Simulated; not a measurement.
# BSiH5 (singlet): one geometry, many settings at distance B1–H4 along a hydrogen transfer = 1.310 Å

What do other methods and options give for BSiH5 (singlet) at this geometry, and how long do they take?

Computed with an electronic-structure code, Gaussian basis. Level: the settings change from run to run.

11 further runs of the same task are left out: 1 for a mislabelled method, 9 that didn't finish, 1 set aside as unsound or not needed.

## Step 1: The system

The geometry derives from fragments relaxed apart (PBE0/def2-TZVP) and kept rigid, so it is no stationary point. A hydrogen atom is moved between rigid fragments.

7 atoms, charge 0, spin multiplicity 1.

Atoms are counted from 1 here; the program's logs count them from 0.

Bond lengths: B1–H2 1.193 Å, B1–H3 1.193 Å, B1–H4 1.310 Å, Si5–H6 1.526 Å, Si5–H7 1.526 Å. Angles: H2–B1–H3 120.0°, H2–B1–H4 120.0°, H3–B1–H4 120.0°, H6–Si5–H7 91.2°.

## Step 2: MRCISD+Q(relaxed)(8,4)/6-31G

Input file in.yaml:

```yaml
crystal:
  periodic: [false, false, false]
  atoms:
    - {symbol: B, position_ang: [-2.115568, 0.040114, 0.000000]}
    - {symbol: H, position_ang: [-2.712302, 1.073685, 0.000000]}
    - {symbol: H, position_ang: [-2.712302, -0.993457, 0.000000]}
    - {symbol: H, position_ang: [-0.805568, 0.040114, 0.000000]}
    - {symbol: Si, position_ang: [0.927432, 0.040114, 0.000000]}
    - {symbol: H, position_ang: [1.539612, -0.834170, 1.090012]}
    - {symbol: H, position_ang: [1.539612, -0.834170, -1.090012]}
basis:
  gaussian: {orbitals: 6-31G}
correlation: {method: fic_mrcisd_q_relaxed, electrons: valence, active_space: {window: {electrons: 8, orbitals: 4}}}
```

Started as:

```bash
dft run in.yaml --threads 1 --pin off --events-out ev --progress --plain --max-ram 2393MiB
```

The program printed:

```text
Functional definition: HF
  name "HF"
  cite "Fock, Z. Phys. 61, 126 (1930) doi:10.1007/BF01340294"
  parent pbe
  exchange = exact_x
  correlation = 0
426 factors; integrals over basis functions are off by at most 2.6e-4 eV
mean field evaluation 1: about -8606.1764 eV, gradient 1.3e1 eV
mean field evaluation 2: about -8606.1729 eV, gradient 1.3e1 eV
mean field evaluation 4: about -8607.1994 eV, gradient 1.0e0 eV
mean field evaluation 8: about -8607.2081 eV, gradient 2.0e-5 eV
mean field -8607.20811798 eV, -316.3090641606 hartree, gradient 2.7e-6 eV, S^2 0.000000; 0 other end points of the search recorded, 0 dependent functions left out; unrestricted orbitals would lower it
reference -8607.20811798 eV, -316.3090641606 hartree; 12, 12 occupied and 20, 20 virtual orbitals, 426 factors
state -8607.20811798 eV, -316.3090641606 hartree
contracted CI cycle   1: correlation 0.00000000 eV, 0.0000000000 hartree, residual 1.32e1 eV
contracted CI cycle   2: correlation -3.47837157 eV, -0.1278277973 hartree, residual 2.13e0 eV
contracted CI cycle   3: correlation -3.60671624 eV, -0.1325443772 hartree, residual 6.50e-1 eV
contracted CI cycle   4: correlation -3.61890947 eV, -0.1329924700 hartree, residual 2.32e-1 eV
contracted CI cycle   5: correlation -3.62067483 eV, -0.1330573460 hartree, residual 1.06e-1 eV
contracted CI cycle   6: correlation -3.62097840 eV, -0.1330685018 hartree, residual 4.45e-2 eV
contracted CI cycle   7: correlation -3.62102891 eV, -0.1330703580 hartree, residual 1.70e-2 eV
contracted CI cycle   8: correlation -3.62103653 eV, -0.1330706379 hartree, residual 6.16e-3 eV
contracted CI cycle   9: correlation -3.62103749 eV, -0.1330706734 hartree, residual 2.07e-3 eV
contracted CI cycle  10: correlation -3.62103759 eV, -0.1330706771 hartree, residual 6.65e-4 eV
state -8607.20811798 eV, -316.3090641606 hartree; corrected -8611.17021309 eV, -316.4546684702 hartree
WARN: 4 active orbitals are nearly empty or full. The corrections depend on them more than the energy does, and are more stable in an active space without them
Total energy: -8611.17021309 eV, -316.4546684702 hartree
```

It took 0.72 s on 1 thread of Arm Neoverse V2, shared host.

From the report: 1 determinant; active occupations 2.00, 2.00, 2.00, 2.00. The report marks this result as in doubt.

## Step 3: MP2 on RHF/6-31G*

Changes to in.yaml since step 2:

```diff
@@ -11,3 +11,4 @@
 basis:
-  gaussian: {orbitals: 6-31G}
-correlation: {method: fic_mrcisd_q_relaxed, electrons: valence, active_space: {window: {electrons: 8, orbitals: 4}}}
+  gaussian: {orbitals: "6-31G*"}
+magnetization: {spin_polarized: false}
+correlation: {method: mp2, electrons: outside_noble_gas}
```

Launched as before.

The program printed:

```text
Functional definition: HF
  name "HF"
  cite "Fock, Z. Phys. 61, 126 (1930) doi:10.1007/BF01340294"
  parent pbe
  exchange = exact_x
  correlation = 0
464 factors; integrals over basis functions are off by at most 8.6e-4 eV
mean field evaluation 1: about -8607.1821 eV, gradient 1.4e1 eV
mean field evaluation 2: about -8607.1857 eV, gradient 1.4e1 eV
mean field evaluation 4: about -8608.3474 eV, gradient 1.2e0 eV
mean field evaluation 8: about -8608.3579 eV, gradient 4.7e-4 eV
mean field -8608.35787413 eV, -316.3513169199 hartree, gradient 2.1e-6 eV, S^2 0.000000; 0 other end points of the search recorded, 0 dependent functions left out; unrestricted orbitals would lower it
6 core orbitals not correlated: weight in the atoms' cores, before any rotation towards them, 1.000 or more for the frozen orbitals, at most 0.000 for the correlated occupied ones
reference -8608.35787413 eV, -316.3513169199 hartree; 6, 6 occupied and 32, 32 virtual orbitals, 464 factors
second order -4.11280229 eV of doubles, -0.00000000 eV of singles
Total energy: -8612.47067642 eV, -316.5024596162 hartree
```

Wall time 0.24 s (1 thread of Arm Neoverse V2, shared host).

## Step 4: CISD/6-31G

Changes to in.yaml since step 3:

```diff
@@ -11,4 +11,5 @@
 basis:
-  gaussian: {orbitals: "6-31G*"}
-magnetization: {spin_polarized: false}
-correlation: {method: mp2, electrons: outside_noble_gas}
+  gaussian: {orbitals: 6-31G}
+correlation: {active_space: {ras: {orbitals: [6, 0, 20], electrons: 12, max_holes: 2, max_particles: 2}, fixed_orbitals: true}}
+scf: {lower_state_search: light}
+output: {forces: true}
```

The command is unchanged.

The program printed:

```text
Functional definition: HF
  name "HF"
  cite "Fock, Z. Phys. 61, 126 (1930) doi:10.1007/BF01340294"
  parent pbe
  exchange = exact_x
  correlation = 0
426 factors; integrals over basis functions are off by at most 2.6e-4 eV
mean field evaluation 1: about -8606.1764 eV, gradient 1.3e1 eV
mean field evaluation 2: about -8606.1729 eV, gradient 1.3e1 eV
mean field evaluation 4: about -8607.1994 eV, gradient 1.0e0 eV
mean field evaluation 8: about -8607.2081 eV, gradient 2.0e-5 eV
mean field -8607.20811798 eV, -316.3090641606 hartree, gradient 2.7e-6 eV, S^2 0.000000; 0 other end points of the search recorded, 0 dependent functions left out
reference -8607.20811798 eV, -316.3090641606 hartree; 12, 12 occupied and 20, 20 virtual orbitals, 426 factors
state -8610.82908338 eV, -316.4421321846 hartree
the calculation of the forces begins
Total energy: -8610.82908338 eV, -316.4421321846 hartree
Atom 0 at    -2.115568     0.040114     0.000000 Å, force     0.431389    -0.612679     0.000000 eV/Å
Atom 1 at    -2.712302     1.073685     0.000000 Å, force     0.348798     0.224468     0.000000 eV/Å
Atom 2 at    -2.712302    -0.993457     0.000000 Å, force     0.049686    -0.155737    -0.000000 eV/Å
Atom 3 at    -0.805568     0.040114     0.000000 Å, force    -2.554920    -0.142343     0.000000 eV/Å
Atom 4 at     0.927432     0.040114     0.000000 Å, force     2.621578     1.940695    -0.000000 eV/Å
Atom 5 at     1.539612    -0.834170     1.090012 Å, force    -0.448266    -0.627202     0.604540 eV/Å
Atom 6 at     1.539612    -0.834170    -1.090012 Å, force    -0.448266    -0.627202    -0.604540 eV/Å
Dipole moment:    -0.523741    -0.160015    -0.000000 e Å
```

It took 0.81 s on 1 thread of Arm Neoverse V2, shared host.

From the report: 11,211 determinants.

## Step 5: BCCD/cc-pVDZ

Changes to in.yaml since step 4:

```diff
@@ -11,5 +11,6 @@
 basis:
-  gaussian: {orbitals: 6-31G}
-correlation: {active_space: {ras: {orbitals: [6, 0, 20], electrons: 12, max_holes: 2, max_particles: 2}, fixed_orbitals: true}}
-scf: {lower_state_search: light}
-output: {forces: true}
+  gaussian: {orbitals: cc-pVDZ}
+magnetization: {spin_polarized: true, initial_magnetization: 0}
+hamiltonian: {xc: {name: B3LYP}}
+correlation: {method: bccd, electrons: outside_noble_gas, diis_vectors: 2}
+accuracy: high
```

Same command.

The program printed:

```text
Functional definition: B3LYP
  name "B3LYP"
  cite "Stephens, Devlin, Chabalowski & Frisch, J. Phys. Chem. 98, 11623 (1994) doi:10.1021/j100096a001"
  cite "Becke, Phys. Rev. A 38, 3098 (1988) doi:10.1103/PhysRevA.38.3098"
  cite "Lee, Yang & Parr, Phys. Rev. B 37, 785 (1988) doi:10.1103/PhysRevB.37.785"
  cite "Vosko, Wilk & Nusair, Can. J. Phys. 58, 1200 (1980) doi:10.1139/p80-159"
  parameter a0 = 0.2
  parameter ax = 0.72
  parameter ac = 0.81
  exchange = (1 - a0 - ax)*slater_x + ax*b88_x + a0*exact_x
  correlation = (1 - ac)*vwn_rpa_c + ac*lyp_c
1284 factors; integrals over basis functions are off by at most 3.8e-9 eV
mean field evaluation 1: about -8631.1397 eV, gradient 9.0e0 eV
mean field evaluation 2: about -8631.2442 eV, gradient 8.8e0 eV
mean field evaluation 4: about -8631.9564 eV, gradient 1.8e0 eV
mean field evaluation 8: about -8631.9905 eV, gradient 7.2e-2 eV
mean field evaluation 16: about -8631.9905 eV, gradient 3.6e-6 eV
mean field evaluation 32: about -8631.9891 eV, gradient 1.3e-1 eV
mean field -8631.99053269 eV, -317.2198011029 hartree, gradient 3.9e-8 eV, S^2 0.000000; 4 other end points of the search recorded, 0 dependent functions left out
6 core orbitals not correlated: weight in the atoms' cores, before any rotation towards them, 1.000 or more for the frozen orbitals, at most 0.000 for the correlated occupied ones
reference -8608.58587334 eV, -316.3596957361 hartree; 6, 6 occupied and 45, 45 virtual orbitals, 1284 factors
second order -5.45519063 eV of doubles, -0.19208566 eV of singles
cycle   1  -6.50930258 eV  change   -8.7e-1 eV  update   7.1e-2
cycle   2  -6.80503554 eV  change   -3.0e-1 eV  update   2.5e-2
cycle   3  -6.84632360 eV  change   -4.1e-2 eV  update   8.6e-3
cycle   4  -6.85096785 eV  change   -4.6e-3 eV  update   3.6e-3
cycle   5  -6.84943545 eV  change    1.5e-3 eV  update   1.6e-3
cycle   6  -6.84772367 eV  change    1.7e-3 eV  update   6.8e-4
cycle   7  -6.84696745 eV  change    7.6e-4 eV  update   3.0e-4
cycle   8  -6.84662815 eV  change    3.4e-4 eV  update   1.4e-4
cycle   9  -6.84651286 eV  change    1.2e-4 eV  update   7.5e-5
cycle  10  -6.84647143 eV  change    4.1e-5 eV  update   4.5e-5
cycle  11  -6.84645938 eV  change    1.2e-5 eV  update   2.8e-5
cycle  12  -6.84645948 eV  change   -9.8e-8 eV  update   1.7e-5
cycle  13  -6.84646331 eV  change   -3.8e-6 eV  update   8.8e-6
cycle  14  -6.84646654 eV  change   -3.2e-6 eV  update   4.2e-6
cycle  15  -6.84646831 eV  change   -1.8e-6 eV  update   2.1e-6
cycle  16  -6.84646924 eV  change   -9.3e-7 eV  update   1.1e-6
cycle  17  -6.84646973 eV  change   -4.9e-7 eV  update   7.3e-7
cycle  18  -6.84646991 eV  change   -1.8e-7 eV  update   5.1e-7
cycle  19  -6.84647002 eV  change   -1.1e-7 eV  update   3.6e-7
cycle  20  -6.84646997 eV  change    4.3e-8 eV  update   2.3e-7
cycle  21  -6.84646993 eV  change    4.2e-8 eV  update   1.4e-7
cycle  22  -6.84646988 eV  change    5.3e-8 eV  update   7.6e-8
cycle  23  -6.84646983 eV  change    5.1e-8 eV  update   4.3e-8
cycle  24  -6.84646979 eV  change    3.3e-8 eV  update   3.1e-8
cycle  25  -6.84646979 eV  change    6.0e-9 eV  update   2.5e-8
cycle  26  -6.84646962 eV  change    1.7e-7 eV  update   1.1e-7
cycle  27  -6.84646959 eV  change    3.2e-8 eV  update   4.2e-8
cycle  28  -6.84646958 eV  change    6.0e-9 eV  update   1.6e-8
cycle  29  -6.84646958 eV  change   1.9e-10 eV  update   6.5e-9
cycle  30  -6.84646958 eV  change    2.2e-9 eV  update   2.9e-9
cycle  31  -6.84646958 eV  change   8.8e-10 eV  update   1.3e-9
cycle  32  -6.84646958 eV  change   4.8e-10 eV  update  5.3e-10
Total energy: -8615.43234292 eV, -316.6112988524 hartree
```

Wall time 12 s (1 thread of Arm Neoverse V2, shared host); peak memory 0.34 GiB.

From the report: ⟨S²⟩ of the determinant 0.000 (pure singlet: 0.00); correlation -6.8465 eV; largest double amplitude 0.08.

## Step 6: All runs side by side

 † marks a result that the program doubts.

```csv
level,correlated,functions,energy (eV),time
"MRCISD+Q(relaxed)(8,4)/6-31G †",valence,32,-8611.1702,0.72 s
MP2 on RHF/6-31G*,outside noble gas,44,-8612.4707,0.24 s
CISD/6-31G,outside noble gas,32,-8610.8291,0.81 s
BCCD/cc-pVDZ (on B3LYP orbitals),outside noble gas,57,-8615.4323,12 s
```

## Step 7: Summary of results

| quantity | value |
| --- | --- |
| runs | 4 |
| quickest | MP2 on RHF/6-31G*, 0.24 s |
| slowest | BCCD/cc-pVDZ (on B3LYP orbitals), 12 s |

Total energies in different bases, with other cores or another treatment of relativity can't be set against each other. BCCD/cc-pVDZ (on B3LYP orbitals) took 52 times as long as MP2 on RHF/6-31G*; the jobs differ in more than the method.
